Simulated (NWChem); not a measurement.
# B3LYP/6-31G(d) (spherical functions) run of C3H4 (propyne)

Wanted: energy and forces of C3H4 (propyne). 

Program for the calculation: NWChem 7.3.0.

**The experiment to reproduce.**

NIST CCCBDB quotes, for the gas: dipole moment 0.78 D.

The runs below are set against these values where they give the same quantity.

### Step 1. The system as given

C3H4: 7 atoms, total charge 0, spin state singlet. SMILES: `C#CC`. The shape is that of a PBE0-D4/def2-TZVP optimisation.

Bond lengths: C1–C2 1.200 Å, C2–C3 1.449 Å, C1–H4 1.064 Å, C3–H5 1.093 Å, C3–H6 1.093 Å, C3–H7 1.093 Å. Angles: C1–C2–C3 180.0°, C2–C1–H4 180.0°, C2–C3–H5 110.9°, C2–C3–H6 110.9°, C2–C3–H7 110.9°, H5–C3–H6 108.0°, H5–C3–H7 108.0°, H6–C3–H7 108.0°.

### Step 2. Energy and gradient at B3LYP/6-31G(d) (spherical functions)

struct.xyz

```xyz
7

C     -1.347190    -0.669570    -0.791960
C     -0.396330    -0.196990    -0.233110
C      0.752130     0.373790     0.442180
H     -2.190260    -1.088470    -1.287720
H      1.261230     1.096880    -0.199350
H      0.449670     0.887820     1.357540
H      1.470770    -0.403460     0.712420
```

struct.nw

```
START struct
memory 2200 mb

GEOMETRY units angstrom noautosym nocenter noautoz
  load struct.xyz
END

BASIS spherical bse
  * library 6-31G*
END

DFT
  xc b3lyp
  grid xfine
  convergence energy 1e-08
  maxiter 100
  mulliken
END

TASK dft gradient
```

The run is started by

```sh
nwchem struct.nw > struct.out
```

Standard output:

```text
Northwest Computational Chemistry Package (NWChem) 7.3.0
             --------------------------------------------------------

           Job information
           ---------------

    nwchem branch   = 7.3.0
    use scalapack   = T
    input           = struct.nw
    prefix          = struct.
    data base       = ./struct.db
    status          = startup
    nproc           =        1

           Memory information
           ------------------

    heap     =     72089596 doubles =      550.0 Mbytes
    stack    =     72089601 doubles =      550.0 Mbytes
    global   =    144179200 doubles =     1100.0 Mbytes (distinct from heap & stack)
    total    =    288358397 doubles =     2200.0 Mbytes
    verify   = yes
    hardfail = no

           Directory information
           ---------------------

  0 permanent = .
  0 scratch   = .

                                NWChem Input Module
                                -------------------

 Scaling coordinates for geometry "geometry" by  1.889725989
 (inverse scale =  0.529177249)

                             Geometry "geometry" -> ""
                             -------------------------

 Output coordinates in angstroms (scale by  1.889725989 to convert to a.u.)

  No.       Tag          Charge          X              Y              Z
 ---- ---------------- ---------- -------------- -------------- --------------
    1 C                    6.0000    -1.34719000    -0.66957000    -0.79196000
    2 C                    6.0000    -0.39633000    -0.19699000    -0.23311000
    3 C                    6.0000     0.75213000     0.37379000     0.44218000
    4 H                    1.0000    -2.19026000    -1.08847000    -1.28772000
    5 H                    1.0000     1.26123000     1.09688000    -0.19935000
    6 H                    1.0000     0.44967000     0.88782000     1.35754000
    7 H                    1.0000     1.47077000    -0.40346000     0.71242000

      Atomic Mass
      -----------

      C                 12.000000
      H                  1.007825

 Effective nuclear repulsion energy (a.u.)      58.9453480512

            Nuclear Dipole moment (a.u.)
            ----------------------------
        X                 Y               Z
 ---------------- ---------------- ----------------
    -9.3672394446    -4.6560013770    -5.5075119074

            XYZ format geometry
            -------------------
     7
 geometry
 C                    -1.34719000    -0.66957000    -0.79196000
 C                    -0.39633000    -0.19699000    -0.23311000
 C                     0.75213000     0.37379000     0.44218000
 H                    -2.19026000    -1.08847000    -1.28772000
 H                     1.26123000     1.09688000    -0.19935000
 H                     0.44967000     0.88782000     1.35754000
 H                     1.47077000    -0.40346000     0.71242000

 ==============================================================================
                                internuclear distances
 ------------------------------------------------------------------------------
       center one      |      center two      | atomic units |  angstroms
 ------------------------------------------------------------------------------
    2 C                |   1 C                |     2.26750  |     1.19991
    3 C                |   2 C                |     2.73897  |     1.44940
    4 H                |   1 C                |     2.01060  |     1.06397
    5 H                |   3 C                |     2.06457  |     1.09252
    6 H                |   3 C                |     2.06456  |     1.09252
    7 H                |   3 C                |     2.06456  |     1.09252
 ------------------------------------------------------------------------------
                         number of included internuclear distances:          6
 ==============================================================================

 ==============================================================================
                                 internuclear angles
 ------------------------------------------------------------------------------
        center 1       |       center 2       |       center 3       |  degrees
 ------------------------------------------------------------------------------
    2 C                |   1 C                |   4 H                |   179.99
    1 C                |   2 C                |   3 C                |   179.99
    2 C                |   3 C                |   5 H                |   110.87
    2 C                |   3 C                |   6 H                |   110.87
    2 C                |   3 C                |   7 H                |   110.87
    5 H                |   3 C                |   6 H                |   108.03
    5 H                |   3 C                |   7 H                |   108.03
    6 H                |   3 C                |   7 H                |   108.03
 ------------------------------------------------------------------------------
                            number of included internuclear angles:          8
 ==============================================================================

 Summary of "ao basis" -> "" (spherical)
 ------------------------------------------------------------------------------
       Tag                 Description            Shells   Functions and Types
 ---------------- ------------------------------  ------  ---------------------
 *                           6-31G*                   on all atoms

                                 NWChem DFT Module
                                 -----------------

[... 20 lines left out ...]
  convergence criterion.
[... 1 line left out ...]
  convergence criterion.
[... 15 lines left out ...]
          Convergence on energy requested:  1.00D-08
          Convergence on density requested:  1.00D-05
          Convergence on gradient requested:  5.00D-04
[... 21 lines left out ...]
          Spatial weights used:  Erf1
[... 1 line left out ...]
          Convergence Information
[... 1 line left out ...]
          Convergence aids based upon iterative change in
          total energy or number of iterations.
[... 60 lines left out ...]
   convergence    iter        energy       DeltaE   RMS-Dens  Diis-err    time
[... 13 lines left out ...]
         Total DFT energy =     -116.650426649428
      One electron energy =     -272.142507732737
           Coulomb energy =      114.278756653311
    Exchange-Corr. energy =      -17.732023621197
 Nuclear repulsion energy =       58.945348051195
[... 5 lines left out ...]
                       DFT Final Molecular Orbital Analysis
[... 334 lines left out ...]
  ----- ------------  ---------------      ----- ------------  ---------------
    26     -0.648336  2 C  d  0              24      0.599583  2 C  d -2
    27      0.575870  2 C  d  1              12     -0.488500  1 C  d  0
    10      0.479279  1 C  d -2              13      0.448458  1 C  d  1
[... 4 lines of this table left out ...]
              MO Center= -4.5D-01, -2.3D-01, -2.7D-01, r^2= 1.6D+00
   Bfn.  Coefficient  Atom+Function         Bfn.  Coefficient  Atom+Function
  ----- ------------  ---------------      ----- ------------  ---------------
    28      0.790345  2 C  d  2              14      0.598920  1 C  d  2
    25     -0.510670  2 C  d -1              26     -0.418950  2 C  d  0
    11     -0.409603  1 C  d -1              39     -0.346788  3 C  d -1
[... 4 lines of this table left out ...]
              MO Center= -6.3D-01, -3.1D-01, -3.7D-01, r^2= 1.5D+00
   Bfn.  Coefficient  Atom+Function         Bfn.  Coefficient  Atom+Function
  ----- ------------  ---------------      ----- ------------  ---------------
    20      3.407540  2 C  s                  6     -2.572137  1 C  s
     7     -1.345206  1 C  px                21     -1.055064  2 C  px
    27     -1.016953  2 C  d  1               2     -0.962479  1 C  s
     3     -0.938274  1 C  px                16      0.922599  2 C  s
    24      0.859899  2 C  d -2               9     -0.790719  1 C  pz

     ---------------------------------------------
      Total Density - Mulliken Population Analysis
     ---------------------------------------------

    Atom       Charge   Shell Charges
 -----------   ------   -------------------------------------------------------
    1 C    6     6.46   2.00  0.68  2.02  0.69  1.06  0.02
    2 C    6     5.69   2.00  0.68  2.02  0.45  0.51  0.03
    3 C    6     6.57   2.00  0.67  2.16  0.64  1.07  0.04
    4 H    1     0.82   0.51  0.31
    5 H    1     0.82   0.52  0.30
    6 H    1     0.82   0.52  0.30
    7 H    1     0.82   0.52  0.30

     -------------------------------------------
      Total Density - Lowdin Population Analysis
     -------------------------------------------

    Atom       Charge   Shell Charges
 -----------   ------   -------------------------------------------------------
    1 C    6     6.22   1.99  0.55  1.83  0.46  1.34  0.05
    2 C    6     6.03   1.99  0.54  1.80  0.40  1.23  0.07
    3 C    6     6.37   1.99  0.54  1.94  0.43  1.41  0.07
    4 H    1     0.84   0.47  0.37
    5 H    1     0.85   0.49  0.36
    6 H    1     0.85   0.49  0.36
    7 H    1     0.85   0.49  0.36

 center of mass
 --------------
 x =  -0.51443026 y =  -0.25569783 z =  -0.30246100

 moments of inertia (a.u.)
 ------------------
          84.754415028755         -61.642642394407         -72.916738239397
         -61.642642394407         178.149542097254         -36.239107959844
         -72.916738239397         -36.239107959844         165.918450484316

     Multipole analysis of the density
     ---------------------------------

     L   x y z        total         alpha         beta         nuclear
     -   - - -        -----         -----         ----         -------
     0   0 0 0     -0.000000    -11.000000    -11.000000     22.000000

     1   1 0 0      0.212105      4.789672      4.789672     -9.367239
[... 8 lines of this table left out ...]
     2   0 0 2    -13.343806    -23.296644    -23.296644     33.249482

            General Information
            -------------------
          SCF calculation type: DFT
          Wavefunction type:  closed shell.
          No. of atoms     :     7
          No. of electrons :    22
           Alpha electrons :    11
            Beta electrons :    11
          Charge           :     0
          Spin multiplicity:     1
          Use of symmetry is: off; symmetry adaption is: off
          Maximum number of iterations: 100
          AO basis - number of functions:    50
                     number of shells:    26
          Convergence on energy requested:  1.00D-08
          Convergence on density requested:  1.00D-05
          Convergence on gradient requested:  5.00D-04

              XC Information
              --------------
                         B3LYP Method XC Potential
                     Hartree-Fock (Exact) Exchange  0.200
                        Slater Exchange Functional  0.800 local
                    Becke 1988 Exchange Functional  0.720 non-local
              Lee-Yang-Parr Correlation Functional  0.810
                  VWN I RPA Correlation Functional  0.190 local

             Grid Information
             ----------------
          Grid used for XC integration:  xfine
          Radial quadrature: Mura-Knowles
          Angular quadrature: Lebedev.
          Tag              B.-S. Rad. Rad. Pts. Rad. Cut. Ang. Pts.
          ---              ---------- --------- --------- ---------
          C                   0.70      100          10.0      1454
          H                   0.35      100          11.0      1202
          Grid pruning is: on
          Number of quadrature shells:   700
          Spatial weights used:  Erf1

          Convergence Information
          -----------------------
          Convergence aids based upon iterative change in
          total energy or number of iterations.
          Levelshifting, if invoked, occurs when the
          HOMO/LUMO gap drops below (HL_TOL):  1.00D-02
          DIIS, if invoked, will attempt to extrapolate
          using up to (NFOCK): 10 stored Fock matrices.

                    Damping( 0%)  Levelshifting(0.5)       DIIS
                  --------------- ------------------- ---------------
          dE  on:    start            ASAP                start
          dE off:    2 iters        100 iters           100 iters

      Screening Tolerance Information
      -------------------------------
          Density screening/tol_rho:  1.00D-11
          AO Gaussian exp screening on grid/accAOfunc:  18
          CD Gaussian exp screening on grid/accCDfunc:  20
          XC Gaussian exp screening on grid/accXCfunc:  20
          Schwarz screening/accCoul:  1.00D-09

                            NWChem DFT Gradient Module
                            --------------------------

  charge          =   0.00
  wavefunction    = closed shell

                         DFT ENERGY GRADIENTS

    atom               coordinates                        gradient
                 x          y          z           x          y          z
   1 C      -2.545820  -1.265304  -1.496587    0.011526   0.005725   0.006785
   2 C      -0.748955  -0.372257  -0.440514   -0.005810  -0.002887  -0.003426
   3 C       1.421320   0.706361   0.835599   -0.001901  -0.000946  -0.001111
   4 H      -4.138991  -2.056910  -2.433438    0.001153   0.000575   0.000675
   5 H       2.383379   2.072803  -0.376717   -0.002082  -0.002031   0.000772
   6 H       0.849753   1.677737   2.565379   -0.000358  -0.001589  -0.002533
   7 H       2.779352  -0.762429   1.346279   -0.002528   0.001154  -0.001162

                 ----------------------------------------
                 |  Time  |  1-e(secs)   |  2-e(secs)   |
                 ----------------------------------------
                 |  CPU   |       0.00   |       0.29   |
                 ----------------------------------------
                 |  WALL  |       0.00   |       0.29   |
                 ----------------------------------------

 Task  times  cpu:       13.3s     wall:       13.3s
 Total times  cpu:       13.4s     wall:       13.4s
```

It took 14 s on 1 thread of Intel Xeon at 2.60GHz (Ice Lake), shared host; peak memory 0.13 GiB.

### Step 3. Outcome

Level: B3LYP/6-31G* (spherical functions).

```
                quantity          value
            total energy  -116.65043 Eh
           dipole moment         0.68 D
             HOMO energy       -7.07 eV
             LUMO energy        1.75 eV
           HOMO–LUMO gap        8.82 eV
largest force on an atom     0.748 eV/Å
```

Mulliken charges run from -0.57 on C3 to +0.31 on C2. The largest force is 0.75 eV/Å: the shape isn't a stationary point for this species at this level. The measured dipole moment is 0.78 D (NIST CCCBDB); the computed value is 0.10 D (13 %) too low.
